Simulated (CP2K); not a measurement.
**NCO (nco radical): UHF/3-21G**

Wanted: the energy of NCO (nco radical). 

The results are computed with CP2K 2026.2.

3 further runs of the same task are left out: 3 that didn't finish. Runs told in other sessions of the task aren't counted.

**The experiment to reproduce.**

From NIST CCCBDB, for the gas: dipole moment 0.64 D.

The runs below are set against these values where they give the same quantity.

### Step 1. The structure to begin with

NCO: 3 atoms, total charge 0, spin state doublet. SMILES: `[N]=C=O`. The shape is that of a PBE0-D4/def2-TZVP optimisation.

Bond lengths: N1–C2 1.222 Å, C2–O3 1.171 Å. Angles: N1–C2–O3 180.0°.

### Step 2. A single-point energy at UHF/3-21G

calc.inp

```
&GLOBAL
   PROJECT calc
   RUN_TYPE ENERGY
   PRINT_LEVEL MEDIUM
&END GLOBAL

&FORCE_EVAL
   METHOD QS
   &DFT
      BASIS_SET_FILE_NAME ./3_21g.basis
      POTENTIAL_FILE_NAME POTENTIAL
      MULTIPLICITY 2
      LSD T
      &QS
         METHOD GAPW
         EPS_DEFAULT 1.0E-10
      &END QS
      &MGRID
         CUTOFF 280
         REL_CUTOFF 50
         NGRIDS 4
      &END MGRID
      &POISSON
         PERIODIC NONE
         POISSON_SOLVER MULTIPOLE
      &END POISSON
      &SCF
         SCF_GUESS ATOMIC
         EPS_SCF 1.0E-06
         MAX_SCF 80
         ADDED_MOS 3
         LEVEL_SHIFT 0.3
         &DIAGONALIZATION
            ALGORITHM STANDARD
         &END DIAGONALIZATION
         &MIXING
            METHOD DIRECT_P_MIXING
            ALPHA 0.4
         &END MIXING
      &END SCF
      &XC
         &XC_FUNCTIONAL NONE
         &END XC_FUNCTIONAL
         &HF
            FRACTION 1
            &SCREENING
               EPS_SCHWARZ 1.0E-10
            &END SCREENING
            &MEMORY
               MAX_MEMORY 1050
            &END MEMORY
         &END HF
      &END XC
      &PRINT
         &MOMENTS
            PERIODIC F
            REFERENCE COM
            MAX_MOMENT 1
         &END MOMENTS
         &MO ON
            ENERGIES T
            OCCUPATION_NUMBERS T
            NDIGITS 6
            &EACH
               QS_SCF 0
            &END EACH
            ADD_LAST NUMERIC
         &END MO
         &LOWDIN ON
         &END LOWDIN
         &HIRSHFELD OFF
         &END HIRSHFELD
      &END PRINT
   &END DFT
   &SUBSYS
      &CELL
         ABC 8.9 7.8 8.2
         PERIODIC NONE
      &END CELL
      &COORD
         UNIT bohr
         N      1.8296328     0.7995431     1.0945294
         C     -0.0260782    -0.0113384    -0.0156847
         O     -1.8035546    -0.7882048    -1.0790336
      &END COORD
      &TOPOLOGY
         &CENTER_COORDINATES
         &END CENTER_COORDINATES
      &END TOPOLOGY
      &KIND N
         BASIS_SET 3-21G
         POTENTIAL ALL
         LEBEDEV_GRID 194
         RADIAL_GRID 100
      &END KIND
      &KIND C
         BASIS_SET 3-21G
         POTENTIAL ALL
         LEBEDEV_GRID 194
         RADIAL_GRID 100
      &END KIND
      &KIND O
         BASIS_SET 3-21G
         POTENTIAL ALL
         LEBEDEV_GRID 194
         RADIAL_GRID 100
      &END KIND
   &END SUBSYS
&END FORCE_EVAL
```

On the command line:

```
OMP_NUM_THREADS=1 cp2k.psmp -i calc.inp -o calc.out
```

The program printed:

```text
CP2K| version string:                                       CP2K version 2026.2
[...]
 GLOBAL| Method name                                                        CP2K
[...]
 GLOBAL| Run type                                                         ENERGY
[...]
 DFT| Spin unrestricted (spin-polarized) Kohn-Sham calculation               UKS
 DFT| Multiplicity                                                             2
[...]
 DFT| Charge                                                                   0
[...]
 QS| Method:                                                                GAPW
[...]
 QS| Density cutoff [a.u.]:                                                140.0
[...]
 QS| Relative density cutoff [a.u.]:                                        25.0
[...]
                             - Atoms:                                          3
[...]
                             - Spherical basis functions:                     27
[...]
 Number of electrons:                                                         11
[...]
     1 P_Mix/Diag. 0.40E+00    0.4     0.54118166      -166.8302227671 -1.67E+02
[...]
    36 DIIS/Diag.  0.14E-04    0.2     0.00000091      -166.1808051095 -3.62E-10
  *** SCF run converged in    36 steps ***
[...]
  Overlap energy of the core charge distribution:               0.00001132196149
  Self energy of the core charge distribution:               -149.82244359010437
  Core Hamiltonian energy:                                    -20.85368241716020
  Hartree energy:                                              31.61567164635134
  Exchange-correlation energy:                                  0.00000000000000
  Hartree-Fock Exchange energy:                               -19.87928861276015
[...]
  Ideal and single determinant S**2 :                    0.750000       0.892477
[...]
                     Mulliken Population Analysis
 #  Atom  Element  Kind  Atomic population (alpha,beta) Net charge  Spin moment
       1     N        1         4.193214     3.190693    -0.383908     1.002521
       2     C        2         2.285880     2.913988     0.800131    -0.628108
       3     O        3         4.520905     3.895318    -0.416223     0.625587
 # Total charge and spin       11.000000    10.000000     0.000000     1.000000
[...]
  Dipole moment [Debye]
    X= -0.7685039E+00 Y= -0.3380140E+00 Z= -0.4616259E+00  Total=      0.9580972
 ENERGY| Total FORCE_EVAL ( QS ) energy [hartree]           -166.180805109495594
[...]
```

Wall time 6.9 s (1 thread of Arm Neoverse V2, shared host); peak memory 0.37 GiB.

### Step 3. What came out

At UHF/3-21G:

| quantity | value |
| --- | --- |
| total energy | -166.18081 Eh |
| dipole moment | 0.96 D |
| HOMO energy (highest over α and β) | -11.71 eV |
| LUMO energy (lowest over α and β) | 0.19 eV |
| ⟨S²⟩ | 0.892 |

⟨S²⟩ is 0.89 where a pure doublet has 0.75: the reference is spin-contaminated. The measured dipole moment is 0.64 D (NIST CCCBDB); the computed value is 0.32 D (50 %) too high.
